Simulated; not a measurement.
# SiH5 (doublet): one geometry, many settings at distance H1–H2 along a hydrogen transfer = 0.837 Å

Aim: run SiH5 (doublet) at one geometry under a spread of methods and options, and see what each costs and gives.

The runs use an electronic-structure code, Gaussian basis; the settings change from run to run.

6 further runs of the same task are left out: 1 for a mislabelled method, 4 that didn't finish, 1 set aside as unsound or not needed.

## Step 1: What is computed

The geometry derives from fragments relaxed apart (PBE0/def2-TZVP) and kept rigid, so it is no stationary point. A hydrogen atom is moved between rigid fragments.

6 atoms, charge 0, spin multiplicity 2.

Atoms are counted from 1 here; the program's logs count them from 0.

Bond lengths: H1–H2 0.837 Å, Si3–H4 1.486 Å, Si3–H5 1.486 Å, Si3–H6 1.486 Å. Angles: H4–Si3–H5 111.3°, H4–Si3–H6 111.3°, H5–Si3–H6 111.3°.

## Step 2: CASCI(9,7)/STO-3G

in.yaml reads:

```yaml
crystal:
  periodic: [false, false, false]
  atoms:
    - {symbol: H, position_ang: [-2.726199, 0.000000, -0.000001]}
    - {symbol: H, position_ang: [-1.889199, 0.000000, -0.000001]}
    - {symbol: Si, position_ang: [0.105801, 0.000000, 0.000000]}
    - {symbol: H, position_ang: [0.555775, -1.416253, 0.000000]}
    - {symbol: H, position_ang: [0.555776, 0.708126, -1.226511]}
    - {symbol: H, position_ang: [0.555774, 0.708127, 1.226511]}
basis:
  gaussian: {orbitals: STO-3G, fitting: {mean_field: def2-universal-jkfit}}
magnetization: {spin_polarized: false, initial_magnetization: 1}
correlation: {active_space: {window: {electrons: 9, orbitals: 7}, fixed_orbitals: true}}
```

Started as:

```sh
$ dft run in.yaml --threads 1 --pin off --events-out ev --progress --plain --max-ram 2393MiB
```

The program printed:

```text
Functional definition: HF
  name "HF"
  cite "Fock, Z. Phys. 61, 126 (1930) doi:10.1007/BF01340294"
  parent pbe
  exchange = exact_x
  correlation = 0
218 factors; integrals over basis functions are off by at most 7.5e-3 eV
mean field evaluation 1: about -7846.3907 eV, gradient 6.6e0 eV
mean field evaluation 2: about -7846.7902 eV, gradient 1.6e0 eV
mean field evaluation 4: about -7846.8207 eV, gradient 3.8e-2 eV
mean field -7846.82072151 eV, -288.3653427495 hartree, gradient 1.2e-6 eV, S^2 0.750000; 0 other end points of the search recorded, 0 dependent functions left out
reference -7846.82072151 eV, -288.3653427495 hartree; 10, 9 occupied and 4, 5 virtual orbitals, 218 factors
state -7847.64092337 eV, -288.3954846118 hartree
WARN: the results are in doubt because the space or a class takes a part of the degenerate orbitals at 15.4453 eV
Total energy: -7847.64092337 eV, -288.3954846118 hartree
In doubt: the space or a class takes a part of the degenerate orbitals at 15.4453 eV
```

Wall time 0.09 s (1 thread of Arm Neoverse V1, shared host).

From the report: 390 determinants; active occupations 2.00, 1.99, 1.99, 1.97, 1.00, 0.03, 0.02. The program marks this result as in doubt; its last lines say why.

## Step 3: CCSD/def2-mTZVP

Changes to in.yaml since step 2:

```diff
@@ -10,4 +10,5 @@
 basis:
-  gaussian: {orbitals: STO-3G, fitting: {mean_field: def2-universal-jkfit}}
-magnetization: {spin_polarized: false, initial_magnetization: 1}
-correlation: {active_space: {window: {electrons: 9, orbitals: 7}, fixed_orbitals: true}}
+  gaussian: {orbitals: def2-mTZVP}
+magnetization: {spin_polarized: true, initial_magnetization: 1}
+hamiltonian: {xc: {name: PBE0}, pseudopotentials: {relativity: none}}
+correlation: {method: ccsd, electrons: outside_noble_gas, diis_vectors: 2}
```

Same command.

The program printed, cut to the lines that bear on the results:

```text
Functional definition: PBE0
  name "PBE0"
  cite "Adamo & Barone, J. Chem. Phys. 110, 6158 (1999) doi:10.1063/1.478522"
  cite "Perdew, Burke & Ernzerhof, Phys. Rev. Lett. 77, 3865 (1996) doi:10.1103/PhysRevLett.77.3865"
  parent pbe
[...]
366 factors; integrals over basis functions are off by at most 8.9e-4 eV
[...]
mean field -7952.64573643 eV, -292.2543403170 hartree, gradient 5.9e-6 eV, S^2 0.756329; 0 other end points of the search recorded, 0 dependent functions left out
5 core orbitals not correlated: weight in the atoms' cores, before any rotation towards them, 1.000 or more for the frozen orbitals, at most 0.000 for the correlated occupied ones
reference -7938.03555585 eV, -291.7174260838 hartree; 5, 4 occupied and 27, 28 virtual orbitals, 366 factors
second order -2.61177085 eV of doubles, -0.13118139 eV of singles
cycle   1  -3.21002302 eV  change   -4.7e-1 eV  update   5.5e-2
[...]
cycle  11  -3.44470188 eV  change    2.7e-6 eV  update   5.2e-6
Total energy: -7941.48025774 eV, -291.8440165431 hartree
```

It took 1.2 s on 1 thread of Arm Neoverse V1, shared host.

From the report: ⟨S²⟩ of the determinant 0.756 (pure doublet: 0.75); correlation -3.4447 eV; T1 0.012; largest double amplitude 0.03. The orbitals are Kohn-Sham ones, so correlation energy and T1 don't compare with those on Hartree-Fock orbitals.

## Step 4: BCCD(T) on ROHF/6-31G

Changes to in.yaml since step 3:

```diff
@@ -10,5 +10,7 @@
 basis:
-  gaussian: {orbitals: def2-mTZVP}
-magnetization: {spin_polarized: true, initial_magnetization: 1}
-hamiltonian: {xc: {name: PBE0}, pseudopotentials: {relativity: none}}
-correlation: {method: ccsd, electrons: outside_noble_gas, diis_vectors: 2}
+  gaussian: {orbitals: 6-31G}
+magnetization: {spin_polarized: false, initial_magnetization: 1}
+correlation: {method: bccd_t, electrons: outside_noble_gas}
+accuracy: high
+scf: {lower_state_search: light}
+output: {forces: true}
```

The command is unchanged.

The program printed, cut to the lines that bear on the results:

```text
Functional definition: HF
  name "HF"
  cite "Fock, Z. Phys. 61, 126 (1930) doi:10.1007/BF01340294"
  parent pbe
[...]
529 factors; integrals over basis functions are off by at most 4.7e-9 eV
[...]
mean field -7936.56397642 eV, -291.6633465370 hartree, gradient 2.8e-8 eV, S^2 0.750000; 0 other end points of the search recorded, 0 dependent functions left out
5 core orbitals not correlated: weight in the atoms' cores, before any rotation towards them, 1.000 or more for the frozen orbitals, at most 0.000 for the correlated occupied ones
reference -7936.56397642 eV, -291.6633465370 hartree; 5, 4 occupied and 13, 14 virtual orbitals, 529 factors
second order -1.88675916 eV of doubles, -0.04369969 eV of singles
cycle   1  -2.45708312 eV  change   -5.2e-1 eV  update   6.0e-2
[...]
cycle  21  -2.71101118 eV  change  -4.1e-10 eV  update  6.1e-10
perturbative correction -0.02581580 eV, -0.0009487130 hartree
[...]
Total energy: -7939.30080339 eV, -291.7639230731 hartree
Atom 0 at    -2.726199     0.000000    -0.000001 Å, force     1.021410     0.000000     0.000000 eV/Å
Atom 1 at    -1.889199     0.000000    -0.000001 Å, force    -2.043722    -0.000000    -0.000001 eV/Å
Atom 2 at     0.105801     0.000000     0.000000 Å, force     0.489809    -0.000001     0.000000 eV/Å
Atom 3 at     0.555775    -1.416253     0.000000 Å, force     0.177501    -0.531543     0.000000 eV/Å
Atom 4 at     0.555776     0.708126    -1.226511 Å, force     0.177501     0.265772    -0.460331 eV/Å
Atom 5 at     0.555774     0.708127     1.226511 Å, force     0.177501     0.265772     0.460331 eV/Å
Dipole moment:    -0.036996     0.000000    -0.000000 e Å
```

Run time: 1.4 s. Hardware: 1 thread of Arm Neoverse V1, shared host.

From the report: correlation -2.7368 eV; largest double amplitude 0.04.

## Step 5: CCSD/6-31G*

Changes to in.yaml since step 4:

```diff
@@ -10,7 +10,7 @@
 basis:
-  gaussian: {orbitals: 6-31G}
+  gaussian: {orbitals: "6-31G*"}
 magnetization: {spin_polarized: false, initial_magnetization: 1}
-correlation: {method: bccd_t, electrons: outside_noble_gas}
-accuracy: high
-scf: {lower_state_search: light}
+hamiltonian: {xc: {name: B3LYP}}
+correlation: {method: ccsd, electrons: valence}
+scf: {omitted_lower_state_checks: [cluster_reference]}
 output: {forces: true}
```

Launched as before.

The program printed, cut to the lines that bear on the results:

```text
Functional definition: B3LYP
  name "B3LYP"
  cite "Stephens, Devlin, Chabalowski & Frisch, J. Phys. Chem. 98, 11623 (1994) doi:10.1021/j100096a001"
  cite "Becke, Phys. Rev. A 38, 3098 (1988) doi:10.1103/PhysRevA.38.3098"
  cite "Lee, Yang & Parr, Phys. Rev. B 37, 785 (1988) doi:10.1103/PhysRevB.37.785"
  cite "Vosko, Wilk & Nusair, Can. J. Phys. 58, 1200 (1980) doi:10.1139/p80-159"
[...]
325 factors; integrals over basis functions are off by at most 8.3e-4 eV
[...]
mean field -7956.42833172 eV, -292.3933481299 hartree, gradient 2.2e-6 eV, S^2 0.750000; 0 other end points of the search recorded, 0 dependent functions left out
5 core orbitals not correlated: weight in the atoms' cores, before any rotation towards them, 1.000 or more for the frozen orbitals, at most 0.000 for the correlated occupied ones
reference -7937.38158918 eV, -291.6933932517 hartree; 5, 4 occupied and 19, 20 virtual orbitals, 325 factors
second order -2.59880763 eV of doubles, -0.19480716 eV of singles
cycle   1  -3.31288969 eV  change   -5.2e-1 eV  update   5.6e-2
[...]
cycle  10  -3.53986506 eV  change    1.0e-7 eV  update   1.7e-6
[...]
Total energy: -7940.92145423 eV, -291.8234808932 hartree
Atom 0 at    -2.726199     0.000000    -0.000001 Å, force     0.932772    -0.000000     0.000000 eV/Å
Atom 1 at    -1.889199     0.000000    -0.000001 Å, force    -1.843322    -0.000000    -0.000001 eV/Å
Atom 2 at     0.105801     0.000000     0.000000 Å, force     0.700083    -0.000000     0.000000 eV/Å
Atom 3 at     0.555775    -1.416253     0.000000 Å, force     0.070155    -0.096005     0.000000 eV/Å
Atom 4 at     0.555776     0.708126    -1.226511 Å, force     0.070156     0.048003    -0.083143 eV/Å
Atom 5 at     0.555774     0.708127     1.226511 Å, force     0.070156     0.048003     0.083143 eV/Å
Dipole moment:    -0.009012    -0.000000    -0.000000 e Å
Checks for a lower state left out: cluster_reference
```

Wall time 2.2 s (1 thread of Arm Neoverse V1, shared host).

From the report: correlation -3.5399 eV; T1 0.019; largest double amplitude 0.04. The orbitals are Kohn-Sham ones, so correlation energy and T1 don't compare with those on Hartree-Fock orbitals.

## Step 6: The runs in one table

 † marks a result that the program doubts.

```
                             level         correlated  functions  energy (eV)    time
               CASCI(9,7)/STO-3G †                            14   -7847.6409  0.09 s
CCSD/def2-mTZVP (on PBE0 orbitals)  outside noble gas         37   -7941.4803   1.2 s
             BCCD(T) on ROHF/6-31G  outside noble gas         23   -7939.3008   1.4 s
   CCSD/6-31G* (on B3LYP orbitals)            valence         29   -7940.9215   2.2 s
```

## Step 7: Outcome

```
quantity                                   value
    runs                                       4
quickest             CASCI(9,7)/STO-3G †, 0.09 s
 slowest  CCSD/6-31G* (on B3LYP orbitals), 2.2 s
```

**Reading.** Total energies in different bases, with other cores or another treatment of relativity can't be set against each other. CCSD/6-31G* (on B3LYP orbitals) took 24 times as long as CASCI(9,7)/STO-3G †; the jobs differ in more than the method.
